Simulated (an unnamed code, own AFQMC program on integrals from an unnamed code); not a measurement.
**BSiH (singlet): AFQMC on the coupled-cluster ladder, 6-31G**

Aim: compute BSiH (singlet) with auxiliary-field quantum Monte Carlo on the same integrals as coupled cluster, and set the energies side by side.

Computed with the unnamed code, Gaussian basis, and an in-house AFQMC program on its integrals; all values are calculated. Level: 6-31G, frozen cores.

The runs, in order: Full CI; PBE (unrestricted); r2SCAN (unrestricted); PBE0 (unrestricted); B3LYP (unrestricted); wB97M-V (unrestricted); B2PLYP (unrestricted); CCSD(T) on RHF; Full CI; CCSDT(Q) on RHF; CCSDTQ on RHF; CCSD(T) on RHF; CCSD(T) on RHF; Phaseless AFQMC, CISD trial on RHF; Phaseless AFQMC, single-determinant trial on RHF; Free-projection AFQMC, CISD trial on RHF; UHF; CCSD(T) on UHF; Full CI in the symmetry of the determinant; CCSDT(Q) on UHF; CCSDTQ on UHF; Phaseless AFQMC, CISD trial on UHF; Phaseless AFQMC, single-determinant trial on UHF; Free-projection AFQMC, CISD trial on UHF.

## Step 1: The system

The geometry is a PBE0/def2-TZVP stationary point (not a proven minimum).

3 atoms, charge 0, spin multiplicity 1.

Atoms are counted from 1 here; the program's logs count them from 0.

Bond lengths: Si1–B2 1.895 Å, B2–H3 1.186 Å. Angles: Si1–B2–H3 180.0°.

## Step 2: Full CI

in.yaml reads:

```yaml
crystal:
  periodic: [false, false, false]
  atoms:
    - {symbol: Si, position_ang: [0.000000, 0.000000, 1.658754]}
    - {symbol: B, position_ang: [0.000000, 0.000000, -0.236394]}
    - {symbol: H, position_ang: [0.000000, 0.000000, -1.422360]}
basis:
  gaussian: {orbitals: 6-31G}
correlation: {method: fci, electrons: outside_noble_gas}
```

Started as:

```console
dft run in.yaml --threads 1 --pin off --events-out ev --progress --plain --max-ram 1843MiB
```

Standard output, cut to the lines that bear on the results:

```text
Functional definition: HF
  name "HF"
  cite "Fock, Z. Phys. 61, 126 (1930) doi:10.1007/BF01340294"
  parent pbe
[...]
487 factors; integrals over basis functions are off by at most 1.5e-7 eV
[...]
mean field -8544.28774514 eV, -313.9967831076 hartree, gradient 5.2e-6 eV, S^2 0.000000; 5 other end points of the search recorded, 0 dependent functions left out; unrestricted orbitals would lower it
6 core orbitals not correlated: weight in the atoms' cores, before any rotation towards them, 1.000 or more for the frozen orbitals, at most 0.000 for the correlated occupied ones
reference -8544.28774514 eV, -313.9967831076 hartree; 4, 4 occupied and 14, 14 virtual orbitals, 487 factors
state -8547.57386253 eV, -314.1175456945 hartree
Total energy: -8547.57386253 eV, -314.1175456945 hartree
```

Wall time 12 s (1 thread of Intel Xeon 6975P-C (Granite Rapids), shared host); peak memory 0.31 GiB.

From the report: 2,341,648 determinants, symmetry A1.

## Step 3: PBE (unrestricted)

in.yaml: that of step 2 with these lines changed.

```diff
@@ -8,2 +8,4 @@
   gaussian: {orbitals: 6-31G}
-correlation: {method: fci, electrons: outside_noble_gas}
+magnetization: {spin_polarized: true, initial_magnetization: 0}
+hamiltonian: {xc: {name: PBE}}
+output: {orbitals: {seedname: orbitals}}
```

Same command.

Standard output, cut to the lines that bear on the results:

```text
Functional definition: PBE
  name "PBE"
  cite "Perdew, Burke & Ernzerhof, Phys. Rev. Lett. 77, 3865 (1996) doi:10.1103/PhysRevLett.77.3865"
  parent pbe
[...]
298 factors; integrals over basis functions are off by at most 2.5e-4 eV
[...]
mean field -8559.84364192 eV, -314.5684517702 hartree, gradient 4.0e-5 eV, S^2 1.000000; 11 other end points of the search recorded, 0 dependent functions left out
reference -8559.84366490 eV, -314.5684526145 hartree; 10, 10 occupied and 14, 14 virtual orbitals, 298 factors
Total energy: -8559.84366490 eV, -314.5684526145 hartree
```

Wall time 1.7 s (1 thread of Intel Xeon 6975P-C (Granite Rapids), shared host).

From the report: ⟨S²⟩ of the determinant 1.000 (pure singlet: 0.00). The determinant is far from a pure spin state, so its energy mixes those of several spin states (harmless only where they are near-degenerate, as at dissociation).

## Step 4: r2SCAN (unrestricted)

in.yaml: that of step 3 with these lines changed.

```diff
@@ -9,3 +9,2 @@
 magnetization: {spin_polarized: true, initial_magnetization: 0}
-hamiltonian: {xc: {name: PBE}}
-output: {orbitals: {seedname: orbitals}}
+hamiltonian: {xc: {name: r2SCAN}}
```

The command is unchanged.

Standard output, cut to the lines that bear on the results:

```text
Functional definition: r2SCAN
  name "r2SCAN"
  cite "Furness, Kaplan, Ning, Perdew & Sun, J. Phys. Chem. Lett. 11, 8208 (2020) doi:10.1021/acs.jpclett.0c02405"
  cite "Furness, Kaplan, Ning, Perdew & Sun, J. Phys. Chem. Lett. 11, 9248 (2020) doi:10.1021/acs.jpclett.0c03077"
  parent r2scan
[...]
298 factors; integrals over basis functions are off by at most 2.5e-4 eV
[...]
mean field -8563.78553074 eV, -314.7133135123 hartree, gradient 1.3e-5 eV, S^2 1.000001; 9 other end points of the search recorded, 0 dependent functions left out
reference -8563.78553935 eV, -314.7133138286 hartree; 10, 10 occupied and 14, 14 virtual orbitals, 298 factors
Total energy: -8563.78553935 eV, -314.7133138286 hartree
```

It took 2.9 s on 1 thread of Intel Xeon 6975P-C (Granite Rapids), shared host.

From the report: ⟨S²⟩ of the determinant 1.000 (pure singlet: 0.00). The determinant is far from a pure spin state, so its energy mixes those of several spin states (harmless only where they are near-degenerate, as at dissociation).

## Step 5: PBE0 (unrestricted)

in.yaml: that of step 4 with these lines changed.

```diff
@@ -9,2 +9,3 @@
 magnetization: {spin_polarized: true, initial_magnetization: 0}
-hamiltonian: {xc: {name: r2SCAN}}
+hamiltonian: {xc: {name: PBE0}}
+output: {orbitals: {seedname: orbitals}}
```

Launched as before.

Standard output, cut to the lines that bear on the results:

```text
Functional definition: PBE0
  name "PBE0"
  cite "Adamo & Barone, J. Chem. Phys. 110, 6158 (1999) doi:10.1063/1.478522"
  cite "Perdew, Burke & Ernzerhof, Phys. Rev. Lett. 77, 3865 (1996) doi:10.1103/PhysRevLett.77.3865"
  parent pbe
[...]
298 factors; integrals over basis functions are off by at most 2.5e-4 eV
[...]
mean field -8560.64119668 eV, -314.5977613671 hartree, gradient 2.0e-5 eV, S^2 1.000000; 6 other end points of the search recorded, 0 dependent functions left out
reference -8560.64121379 eV, -314.5977619959 hartree; 10, 10 occupied and 14, 14 virtual orbitals, 298 factors
Total energy: -8560.64121379 eV, -314.5977619959 hartree
```

Wall time 1.2 s (1 thread of Intel Xeon 6975P-C (Granite Rapids), shared host).

From the report: ⟨S²⟩ of the determinant 1.000 (pure singlet: 0.00). The determinant is far from a pure spin state, so its energy mixes those of several spin states (harmless only where they are near-degenerate, as at dissociation).

## Step 6: B3LYP (unrestricted)

in.yaml: that of step 5 with these lines changed.

```diff
@@ -9,3 +9,2 @@
 magnetization: {spin_polarized: true, initial_magnetization: 0}
-hamiltonian: {xc: {name: PBE0}}
-output: {orbitals: {seedname: orbitals}}
+hamiltonian: {xc: {name: B3LYP}}
```

The command is unchanged.

Standard output, cut to the lines that bear on the results:

```text
Functional definition: B3LYP
  name "B3LYP"
  cite "Stephens, Devlin, Chabalowski & Frisch, J. Phys. Chem. 98, 11623 (1994) doi:10.1021/j100096a001"
  cite "Becke, Phys. Rev. A 38, 3098 (1988) doi:10.1103/PhysRevA.38.3098"
  cite "Lee, Yang & Parr, Phys. Rev. B 37, 785 (1988) doi:10.1103/PhysRevB.37.785"
  cite "Vosko, Wilk & Nusair, Can. J. Phys. 58, 1200 (1980) doi:10.1139/p80-159"
[...]
298 factors; integrals over basis functions are off by at most 2.5e-4 eV
[...]
mean field -8565.71329434 eV, -314.7841575182 hartree, gradient 1.8e-5 eV, S^2 1.000000; 5 other end points of the search recorded, 0 dependent functions left out
reference -8565.71345471 eV, -314.7841634115 hartree; 10, 10 occupied and 14, 14 virtual orbitals, 298 factors
Total energy: -8565.71345471 eV, -314.7841634115 hartree
```

Wall time 1.3 s (1 thread of Intel Xeon 6975P-C (Granite Rapids), shared host).

From the report: ⟨S²⟩ of the determinant 1.000 (pure singlet: 0.00). The determinant is far from a pure spin state, so its energy mixes those of several spin states (harmless only where they are near-degenerate, as at dissociation).

## Step 7: wB97M-V (unrestricted)

in.yaml: that of step 6 with these lines changed.

```diff
@@ -9,2 +9,3 @@
 magnetization: {spin_polarized: true, initial_magnetization: 0}
-hamiltonian: {xc: {name: B3LYP}}
+hamiltonian: {xc: {name: wB97M-V}}
+output: {orbitals: {seedname: orbitals}}
```

Same command.

Standard output, cut to the lines that bear on the results:

```text
Functional definition: wB97M-V
  name "wB97M-V"
  cite "Mardirossian & Head-Gordon, J. Chem. Phys. 144, 214110 (2016) doi:10.1063/1.4952647"
  cite "Becke, J. Chem. Phys. 107, 8554 (1997) doi:10.1063/1.475007"
  cite "Vydrov & Van Voorhis, J. Chem. Phys. 133, 244103 (2010) doi:10.1063/1.3521275"
  # Of w^i u^j: cxij and so on, Table III.
[...]
  gx(w, u) = 1 - cx + cx01*u + cx10*w
[...]
298 factors; integrals over basis functions are off by at most 2.5e-4 eV
116 factors; integrals over basis functions are off by at most 7.6e-6 eV
[...]
mean field -8563.96573595 eV, -314.7199359318 hartree, gradient 1.6e-5 eV, S^2 1.000000; 5 other end points of the search recorded, 0 dependent functions left out
reference -8563.96576460 eV, -314.7199369844 hartree; 10, 10 occupied and 14, 14 virtual orbitals, 298 factors
Total energy: -8563.96576460 eV, -314.7199369844 hartree
```

Run time: 4.1 s. Hardware: 1 thread of Intel Xeon 6975P-C (Granite Rapids), shared host.

From the report: ⟨S²⟩ of the determinant 1.000 (pure singlet: 0.00). The determinant is far from a pure spin state, so its energy mixes those of several spin states (harmless only where they are near-degenerate, as at dissociation).

## Step 8: B2PLYP (unrestricted)

in.yaml: that of step 7 with these lines changed.

```diff
@@ -9,3 +9,3 @@
 magnetization: {spin_polarized: true, initial_magnetization: 0}
-hamiltonian: {xc: {name: wB97M-V}}
-output: {orbitals: {seedname: orbitals}}
+hamiltonian: {xc: {name: B2PLYP}}
+correlation: {electrons: outside_noble_gas}
```

The command is unchanged.

Standard output, cut to the lines that bear on the results:

```text
Functional definition: B2PLYP
  name "B2PLYP"
  cite "Grimme, J. Chem. Phys. 124, 034108 (2006) doi:10.1063/1.2148954"
  cite "Becke, Phys. Rev. A 38, 3098 (1988) doi:10.1103/PhysRevA.38.3098"
  cite "Lee, Yang & Parr, Phys. Rev. B 37, 785 (1988) doi:10.1103/PhysRevB.37.785"
[...]
298 factors; integrals over basis functions are off by at most 2.5e-4 eV
[...]
mean field -8559.35573266 eV, -314.5505214357 hartree, gradient 2.1e-6 eV, S^2 1.000000; 7 other end points of the search recorded, 0 dependent functions left out
6 core orbitals not correlated: weight in the atoms' cores, before any rotation towards them, 1.000 or more for the frozen orbitals, at most 0.000 for the correlated occupied ones
reference -8559.35583455 eV, -314.5505251800 hartree; 4, 4 occupied and 14, 14 virtual orbitals, 298 factors
second order -2.83458487 eV of doubles, -0.00000000 eV of singles
Total energy: -8560.12117247 eV, -314.5786508296 hartree
```

Run time: 1.1 s. Hardware: 1 thread of Intel Xeon 6975P-C (Granite Rapids), shared host.

From the report: ⟨S²⟩ of the determinant 1.000 (pure singlet: 0.00). The determinant is far from a pure spin state, so its energy mixes those of several spin states (harmless only where they are near-degenerate, as at dissociation).

## Step 9: CCSD(T) on RHF

in.yaml: that of step 8 with these lines changed.

```diff
@@ -8,4 +8,3 @@
   gaussian: {orbitals: 6-31G}
-magnetization: {spin_polarized: true, initial_magnetization: 0}
-hamiltonian: {xc: {name: B2PLYP}}
-correlation: {electrons: outside_noble_gas}
+magnetization: {spin_polarized: false}
+correlation: {method: ccsd_t, electrons: outside_noble_gas, hamiltonian_folder: ham}
```

The command is unchanged.

Standard output, cut to the lines that bear on the results:

```text
Functional definition: HF
  name "HF"
  cite "Fock, Z. Phys. 61, 126 (1930) doi:10.1007/BF01340294"
  parent pbe
[...]
298 factors; integrals over basis functions are off by at most 2.5e-4 eV
[...]
mean field -8544.28773863 eV, -313.9967828683 hartree, gradient 4.2e-6 eV, S^2 0.000000; 5 other end points of the search recorded, 0 dependent functions left out; unrestricted orbitals would lower it
[...]
reference -8544.28773863 eV, -313.9967828683 hartree; 4, 4 occupied and 14, 14 virtual orbitals, 298 factors
second order -2.33940186 eV of doubles, -0.00000000 eV of singles
cycle   1  -3.08494239 eV  change   -9.5e-6 eV  update   3.2e-3
[...]
cycle   9  -3.08715964 eV  change   -1.7e-7 eV  update   4.6e-6
perturbative correction -0.09112939 eV, -0.0033489434 hartree
Total energy: -8547.46602766 eV, -314.1135828359 hartree
```

Run time: 0.27 s. Hardware: 1 thread of Intel Xeon 6975P-C (Granite Rapids), shared host.

From the report: correlation -3.1783 eV; T1 0.016; largest double amplitude 0.19.

This run also writes the integrals to the folder ham.

## Step 10: Full CI

in.yaml reads:

```yaml
hamiltonian:
  integrals:
    folder: ../ham
correlation: {method: fci}
```

Same command.

Standard output:

```text
Functional definition: HF
  name "HF"
  cite "Fock, Z. Phys. 61, 126 (1930) doi:10.1007/BF01340294"
  parent pbe
  exchange = exact_x
  correlation = 0
reference -8544.28773863 eV, -313.9967828683 hartree; 4, 4 occupied and 14, 14 virtual orbitals, 298 factors
state -8547.57384530 eV, -314.1175450612 hartree
Total energy: -8547.57384530 eV, -314.1175450612 hartree
```

Run time: 12 s. Hardware: 1 thread of Intel Xeon 6975P-C (Granite Rapids), shared host; peak memory 0.3 GiB.

From the report: 2,341,648 determinants.

## Step 11: CCSDT(Q) on RHF

in.yaml reads:

```yaml
crystal:
  periodic: [false, false, false]
  atoms:
    - {symbol: Si, position_ang: [0.000000, 0.000000, 1.658754]}
    - {symbol: B, position_ang: [0.000000, 0.000000, -0.236394]}
    - {symbol: H, position_ang: [0.000000, 0.000000, -1.422360]}
basis:
  gaussian: {orbitals: 6-31G}
magnetization: {spin_polarized: false}
correlation: {method: ccsdt_q, electrons: outside_noble_gas}
```

The command is unchanged.

Standard output, cut to the lines that bear on the results:

```text
Functional definition: HF
  name "HF"
  cite "Fock, Z. Phys. 61, 126 (1930) doi:10.1007/BF01340294"
  parent pbe
[...]
487 factors; integrals over basis functions are off by at most 1.5e-7 eV
[...]
mean field -8544.28774514 eV, -313.9967831076 hartree, gradient 5.2e-6 eV, S^2 0.000000; 5 other end points of the search recorded, 0 dependent functions left out; unrestricted orbitals would lower it
[...]
reference -8544.28774514 eV, -313.9967831076 hartree; 4, 4 occupied and 14, 14 virtual orbitals, 487 factors
second order -2.33943054 eV of doubles, -0.00000000 eV of singles
cycle   1  -2.79023855 eV  change   -4.5e-1 eV  update   8.4e-2
[...]
cycle  28  -3.23363640 eV  change    9.6e-7 eV  update   1.1e-7
perturbative correction -0.03915148 eV, -0.0014387902 hartree
WARN: these amplitudes may be one of several solutions (largest doubles amplitude 0.61, level shift 0.00 eV)
Total energy: -8547.56053302 eV, -314.1170558439 hartree
```

Run time: 0.66 s. Hardware: 1 thread of Intel Xeon 6975P-C (Granite Rapids), shared host.

From the report: correlation -3.2728 eV; T1 0.015; largest double amplitude 0.61. The report flags that the cluster equations may have other roots.

## Step 12: CCSDTQ on RHF

in.yaml: that of step 11 with these lines changed.

```diff
@@ -9,2 +9,2 @@
 magnetization: {spin_polarized: false}
-correlation: {method: ccsdt_q, electrons: outside_noble_gas}
+correlation: {method: ccsdtq, electrons: outside_noble_gas}
```

Same command.

Standard output, cut to the lines that bear on the results:

```text
Functional definition: HF
  name "HF"
  cite "Fock, Z. Phys. 61, 126 (1930) doi:10.1007/BF01340294"
  parent pbe
[...]
487 factors; integrals over basis functions are off by at most 1.5e-7 eV
[...]
mean field -8544.28774514 eV, -313.9967831076 hartree, gradient 5.2e-6 eV, S^2 0.000000; 5 other end points of the search recorded, 0 dependent functions left out; unrestricted orbitals would lower it
[...]
reference -8544.28774514 eV, -313.9967831076 hartree; 4, 4 occupied and 14, 14 virtual orbitals, 487 factors
second order -2.33943054 eV of doubles, -0.00000000 eV of singles
cycle   1  -2.79023793 eV  change   -4.5e-1 eV  update   8.4e-2
[...]
cycle  31  -3.28380780 eV  change    1.0e-7 eV  update   1.4e-7
WARN: these amplitudes may be one of several solutions (largest doubles amplitude 0.95, level shift 0.00 eV)
Total energy: -8547.57155294 eV, -314.1174608184 hartree
```

Wall time 4.2 s (1 thread of Intel Xeon 6975P-C (Granite Rapids), shared host).

From the report: correlation -3.2838 eV; T1 0.014; largest double amplitude 0.95. The report flags that the cluster equations may have other roots.

## Step 13: CCSD(T) on RHF

in.yaml: that of step 12 with these lines changed.

```diff
@@ -7,4 +7,4 @@
 basis:
-  gaussian: {orbitals: 6-31G}
+  gaussian: {orbitals: def2-TZVPP}
 magnetization: {spin_polarized: false}
-correlation: {method: ccsdtq, electrons: outside_noble_gas}
+correlation: {method: ccsd_t, electrons: outside_noble_gas}
```

Launched as before.

Standard output, cut to the lines that bear on the results:

```text
Functional definition: HF
  name "HF"
  cite "Fock, Z. Phys. 61, 126 (1930) doi:10.1007/BF01340294"
  parent pbe
[...]
514 factors; integrals over basis functions are off by at most 1.2e-3 eV
[...]
mean field -8545.83791525 eV, -314.0537508085 hartree, gradient 8.3e-6 eV, S^2 0.000000; 2 other end points of the search recorded, 0 dependent functions left out; unrestricted orbitals would lower it
[...]
reference -8545.83791525 eV, -314.0537508085 hartree; 4, 4 occupied and 77, 77 virtual orbitals, 514 factors
second order -4.71740831 eV of doubles, -0.00000000 eV of singles
cycle   1  -5.31084252 eV  change   -5.9e-1 eV  update   8.1e-2
[...]
cycle  14  -5.65737334 eV  change    3.9e-6 eV  update   1.9e-6
perturbative correction -0.29141239 eV, -0.0107092079 hartree
Total energy: -8551.78670098 eV, -314.2723646518 hartree
```

Wall time 1.3 s (1 thread of Intel Xeon 6975P-C (Granite Rapids), shared host).

From the report: correlation -5.9488 eV; T1 0.018; largest double amplitude 0.13.

## Step 14: CCSD(T) on RHF

in.yaml: that of step 13 with these lines changed.

```diff
@@ -7,3 +7,3 @@
 basis:
-  gaussian: {orbitals: def2-TZVPP}
+  gaussian: {orbitals: "def2-QZVPP.json"}
 magnetization: {spin_polarized: false}
```

The command is unchanged.

Standard output, cut to the lines that bear on the results:

```text
Functional definition: HF
  name "HF"
  cite "Fock, Z. Phys. 61, 126 (1930) doi:10.1007/BF01340294"
  parent pbe
[...]
932 factors; integrals over basis functions are off by at most 9.6e-4 eV
[...]
mean field -8546.08650179 eV, -314.0628861952 hartree, gradient 2.7e-6 eV, S^2 0.000000; 2 other end points of the search recorded, 0 dependent functions left out; unrestricted orbitals would lower it
[...]
reference -8546.08650179 eV, -314.0628861952 hartree; 4, 4 occupied and 147, 147 virtual orbitals, 932 factors
second order -5.04344575 eV of doubles, -0.00000000 eV of singles
cycle   1  -5.54171735 eV  change   -5.0e-1 eV  update   8.0e-2
[...]
cycle  14  -5.88386779 eV  change    3.7e-6 eV  update   1.8e-6
perturbative correction -0.31627785 eV, -0.0116229964 hartree
Total energy: -8552.28664742 eV, -314.2907373446 hartree
```

Run time: 8.5 s. Hardware: 1 thread of Intel Xeon 6975P-C (Granite Rapids), shared host; peak memory 0.97 GiB.

From the report: correlation -6.2001 eV; T1 0.018; largest double amplitude 0.12.

## Step 15: Phaseless AFQMC, CISD trial on RHF

It reads the integrals that the CCSD(T) run on this determinant wrote.

Started as:

```console
afqmc ham --method phaseless --trial cisd --walkers 200 --populations 1 --least-time 40 --time-step 0.005 --steps-per-block 50 --equilibration-blocks 28 --max-blocks 300 --target-error 0.00034 --factor-cut 1e-05 --seed 6061 --release-times 0.24,0.51,0.99,1.62,2.4 --release-step 0.03 --release-every 4 --taylor-order 6
```

Standard output:

```text
orbitals 18  electrons 4 4  factors 106 of 298
reference energy -313.99678287 Eh
CCSD correlation -0.11345098 Eh in 15 cycles, weight of the determinant in the CISD state 0.8746
energy of the start -314.110234 Eh
 block  time / (1/Eh)  mean weight  energy / Eh
     1     0.250  0.9997  -314.109159
     2     0.500  1.0007  -314.109331
     3     0.750  1.0004  -314.109859
     4     1.000  1.0003  -314.110423
     5     1.250  1.0001  -314.111669
     6     1.500  1.0005  -314.113920
     7     1.750  1.0001  -314.113495
     8     2.000  0.9996  -314.113567
     9     2.250  0.9997  -314.113018
    10     2.500  0.9998  -314.113861
    13     3.250  1.0002  -314.111638
    17     4.250  0.9995  -314.113076
    21     5.250  0.9998  -314.111867
    25     6.250  0.9997  -314.112100
    29     7.250  0.9997  -314.113275
    33     8.250  1.0001  -314.114500
    37     9.250  1.0003  -314.114244
    41    10.250  1.0005  -314.112172
    45    11.250  1.0007  -314.113906
    49    12.250  0.9992  -314.113936
    53    13.250  0.9991  -314.113520
    57    14.250  1.0004  -314.114841
    61    15.250  1.0001  -314.115073
    65    16.250  0.9998  -314.113690
    69    17.250  1.0000  -314.115121
    73    18.250  0.9990  -314.112024
    77    19.250  0.9999  -314.113088
    81    20.250  0.9997  -314.114432
    85    21.250  0.9998  -314.113940
    89    22.250  1.0005  -314.114015
    93    23.250  0.9991  -314.114258
    97    24.250  0.9996  -314.114451
   101    25.250  1.0002  -314.113404
   105    26.250  1.0003  -314.116286
   109    27.250  0.9997  -314.116905
   113    28.250  1.0002  -314.116143
   117    29.250  1.0003  -314.114720
   121    30.250  0.9997  -314.114655
   125    31.250  0.9998  -314.114904
   129    32.250  0.9994  -314.116157
   133    33.250  1.0004  -314.116792
   137    34.250  1.0001  -314.113955
   141    35.250  1.0000  -314.119738
   145    36.250  1.0008  -314.115861
   149    37.250  1.0002  -314.113111
   153    38.250  0.9992  -314.117169
   157    39.250  0.9993  -314.112860
   161    40.250  1.0009  -314.114122
   165    41.250  1.0003  -314.116265
   169    42.250  0.9997  -314.116648
   173    43.250  0.9998  -314.114673
   177    44.250  1.0002  -314.112921
   181    45.250  1.0000  -314.116864
   185    46.250  1.0009  -314.117546
blocks merged  error / Eh  count
     1  0.000141  160
     2  0.000169  80
     4  0.000195  40
     8  0.000219  20
    16  0.000252  10
released: time / (1/Eh)  energy / Eh  error  mean overlap
  0.24  -314.114738  0.000307  1.0040
  0.51  -314.115036  0.000306  1.0011
  0.99  -314.115421  0.000277  0.9986
  1.62  -314.115466  0.000399  0.9900
  2.40  -314.116189  0.000523  0.9842
energy -314.114762 +/- 0.000219 Eh
```

Hardware: 1 thread of Intel Xeon 6975P-C (Granite Rapids), shared host.

Energy -8547.4981 ± 0.0059 eV. The run doesn't count as converged. Caveats: constraint bias not in the error; halves of the run differ.

[end of part 1 of 2]
